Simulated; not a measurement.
# BNH3 (quartet): one geometry, many settings at distance B1–H4 along a hydrogen transfer = 1.372 Å

What do other methods and options give for BNH3 (quartet) at this geometry, and how long do they take?

The runs use an electronic-structure code, Gaussian basis; the settings change from run to run.

16 further runs of the same task are left out: 4 for a known fault of the program, 10 that didn't finish, 2 set aside as unsound or not needed.

## (1) What is computed

The geometry derives from fragments relaxed apart (PBE0/def2-TZVP) and kept rigid, so it is no stationary point. A hydrogen atom is moved between rigid fragments.

5 atoms, charge 0, spin multiplicity 4.

Atoms are counted from 1 here; the program's logs count them from 0.

Bond lengths: B1–H2 1.193 Å, B1–H3 1.193 Å, B1–H4 1.372 Å. Angles: H2–B1–H3 120.0°, H2–B1–H4 120.0°, H3–B1–H4 120.0°.

## (2) MP2 on ROHF/cc-pVDZ

The input, in.yaml:

```yaml
crystal:
  periodic: [false, false, false]
  atoms:
    - {symbol: B, position_ang: [-1.444285, 0.000000, 0.000000]}
    - {symbol: H, position_ang: [-2.041019, 1.033571, 0.000000]}
    - {symbol: H, position_ang: [-2.041019, -1.033571, 0.000000]}
    - {symbol: H, position_ang: [-0.072285, 0.000000, 0.000000]}
    - {symbol: N, position_ang: [1.413715, 0.000000, 0.000000]}
basis:
  gaussian: {orbitals: cc-pVDZ}
magnetization: {spin_polarized: false, initial_magnetization: 3}
correlation: {method: mp2, electrons: all}
accuracy: high
scf: {lower_state_search: light}
```

Started as:

```console
dft run in.yaml --threads 1 --pin off --events-out ev --progress --plain --max-ram 2393MiB
```

The program printed:

```text
Functional definition: HF
  name "HF"
  cite "Fock, Z. Phys. 61, 126 (1930) doi:10.1007/BF01340294"
  parent pbe
  exchange = exact_x
  correlation = 0
903 factors; integrals over basis functions are off by at most 3.5e-9 eV
mean field evaluation 1: about -2194.9224 eV, gradient 1.2e1 eV
mean field evaluation 2: about -2194.9225 eV, gradient 1.2e1 eV
mean field evaluation 4: about -2196.5924 eV, gradient 2.7e0 eV
mean field evaluation 8: about -2196.6883 eV, gradient 9.6e-2 eV
mean field -2196.68842489 eV, -80.7268106458 hartree, gradient 1.7e-8 eV, S^2 3.750000; 0 other end points of the search recorded, 0 dependent functions left out
mean field evaluation 16: about -2195.6112 eV, gradient 9.8e0 eV
reference -2196.68842489 eV, -80.7268106458 hartree; 9, 6 occupied and 34, 37 virtual orbitals, 903 factors
second order -4.86568054 eV of doubles, -0.09334524 eV of singles
Total energy: -2201.64745067 eV, -80.9090514819 hartree
```

Wall time 0.39 s (1 thread of Arm Neoverse V2, shared host).

## (3) MP2 on ROHF/cc-pVDZ

Edit in.yaml of step 2 so:

```diff
@@ -12,3 +12,2 @@
 correlation: {method: mp2, electrons: all}
-accuracy: high
-scf: {lower_state_search: light}
+scf: {lower_state_search: full}
```

Same command.

The program printed:

```text
Functional definition: HF
  name "HF"
  cite "Fock, Z. Phys. 61, 126 (1930) doi:10.1007/BF01340294"
  parent pbe
  exchange = exact_x
  correlation = 0
399 factors; integrals over basis functions are off by at most 1.2e-3 eV
mean field evaluation 1: about -2194.9224 eV, gradient 1.2e1 eV
mean field evaluation 2: about -2194.9225 eV, gradient 1.2e1 eV
mean field evaluation 4: about -2196.5924 eV, gradient 2.7e0 eV
mean field evaluation 8: about -2196.6883 eV, gradient 9.6e-2 eV
mean field evaluation 16: about -2137.6489 eV, gradient 4.2e1 eV
mean field evaluation 32: about -2164.9880 eV, gradient 4.0e1 eV
mean field evaluation 64: about -2196.6809 eV, gradient 1.0e0 eV
mean field evaluation 96: about -2196.6879 eV, gradient 1.8e-1 eV
mean field -2196.68841538 eV, -80.7268102962 hartree, gradient 2.6e-6 eV, S^2 3.750000; 6 other end points of the search recorded, 0 dependent functions left out
reference -2196.68841538 eV, -80.7268102962 hartree; 9, 6 occupied and 34, 37 virtual orbitals, 399 factors
second order -4.86566306 eV of doubles, -0.09334565 eV of singles
Total energy: -2201.64742409 eV, -80.9090505052 hartree
```

It took 0.42 s on 1 thread of Arm Neoverse V2, shared host.

## (4) BCCD on ROHF/cc-pVDZ

Edit in.yaml of step 3 so:

```diff
@@ -11,3 +11,3 @@
 magnetization: {spin_polarized: false, initial_magnetization: 3}
-correlation: {method: mp2, electrons: all}
-scf: {lower_state_search: full}
+hamiltonian: {pseudopotentials: {relativity: none}}
+correlation: {method: bccd, electrons: outside_noble_gas}
```

The command is unchanged.

The program printed, cut to the lines that bear on the results:

```text
Functional definition: HF
  name "HF"
  cite "Fock, Z. Phys. 61, 126 (1930) doi:10.1007/BF01340294"
  parent pbe
[...]
399 factors; integrals over basis functions are off by at most 1.2e-3 eV
[...]
mean field -2196.68841538 eV, -80.7268102962 hartree, gradient 2.6e-6 eV, S^2 3.750000; 0 other end points of the search recorded, 0 dependent functions left out
[...]
2 core orbitals not correlated: weight in the atoms' cores, before any rotation towards them, 1.000 or more for the frozen orbitals, at most 0.000 for the correlated occupied ones
reference -2196.68841538 eV, -80.7268102962 hartree; 7, 4 occupied and 34, 37 virtual orbitals, 399 factors
second order -4.77284112 eV of doubles, -0.09130983 eV of singles
cycle   1  -5.73912977 eV  change   -8.7e-1 eV  update   6.1e-2
[...]
cycle  10  -6.00988084 eV  change   -4.7e-6 eV  update   1.1e-5
Total energy: -2202.69829622 eV, -80.9476693435 hartree
```

It took 0.72 s on 1 thread of Arm Neoverse V2, shared host.

From the report: correlation -6.0099 eV; largest double amplitude 0.05.

## (5) BCCD(T) on UHF/cc-pVDZ

Edit in.yaml of step 4 so:

```diff
@@ -10,4 +10,4 @@
   gaussian: {orbitals: cc-pVDZ}
-magnetization: {spin_polarized: false, initial_magnetization: 3}
-hamiltonian: {pseudopotentials: {relativity: none}}
-correlation: {method: bccd, electrons: outside_noble_gas}
+magnetization: {spin_polarized: true, initial_magnetization: 3}
+correlation: {method: bccd_t, electrons: all}
+output: {forces: true}
```

The command is unchanged.

The program printed, cut to the lines that bear on the results:

```text
Functional definition: HF
  name "HF"
  cite "Fock, Z. Phys. 61, 126 (1930) doi:10.1007/BF01340294"
  parent pbe
[...]
399 factors; integrals over basis functions are off by at most 1.2e-3 eV
[...]
mean field -2196.86182350 eV, -80.7331829273 hartree, gradient 1.1e-6 eV, S^2 3.770066; 0 other end points of the search recorded, 0 dependent functions left out
reference -2196.86182350 eV, -80.7331829273 hartree; 9, 6 occupied and 34, 37 virtual orbitals, 399 factors
second order -4.81135215 eV of doubles, -0.00000000 eV of singles
cycle   1  -5.64812078 eV  change   -8.4e-1 eV  update   5.8e-2
[...]
cycle  12  -5.92316923 eV  change    7.3e-8 eV  update   1.2e-6
perturbative correction -0.09844347 eV, -0.0036177307 hartree
[...]
Total energy: -2202.88343620 eV, -80.9544731125 hartree
Atom 0 at    -1.444285     0.000000     0.000000 Å, force     1.776645     0.000000    -0.000000 eV/Å
Atom 1 at    -2.041019     1.033571     0.000000 Å, force    -0.129129     0.367022     0.000000 eV/Å
Atom 2 at    -2.041019    -1.033571     0.000000 Å, force    -0.129129    -0.367022     0.000000 eV/Å
Atom 3 at    -0.072285     0.000000     0.000000 Å, force    -3.196021     0.000000     0.000000 eV/Å
Atom 4 at     1.413715     0.000000     0.000000 Å, force     1.677635    -0.000000     0.000000 eV/Å
Dipole moment:    -0.070148     0.000000     0.000000 e Å
```

Run time: 5.5 s. Hardware: 1 thread of Arm Neoverse V2, shared host.

From the report: ⟨S²⟩ of the determinant 3.770 (pure quartet: 3.75); correlation -6.0216 eV; largest double amplitude 0.05.

## (6) All runs side by side

```csv
level,correlated,functions,energy (eV),time
MP2 on ROHF/cc-pVDZ,all,43,-2201.6475,0.39 s
MP2 on ROHF/cc-pVDZ,all,43,-2201.6474,0.42 s
BCCD on ROHF/cc-pVDZ,outside noble gas,43,-2202.6983,0.72 s
BCCD(T) on UHF/cc-pVDZ,all,43,-2202.8834,5.5 s
```

## (7) Results

| quantity | value |
| --- | --- |
| runs | 4 |
| quickest | MP2 on ROHF/cc-pVDZ, 0.39 s |
| slowest | BCCD(T) on UHF/cc-pVDZ, 5.5 s |

In words: Total energies in different bases, with other cores or another treatment of relativity can't be set against each other. BCCD(T) on UHF/cc-pVDZ took 14 times as long as MP2 on ROHF/cc-pVDZ; the jobs differ in more than the method.
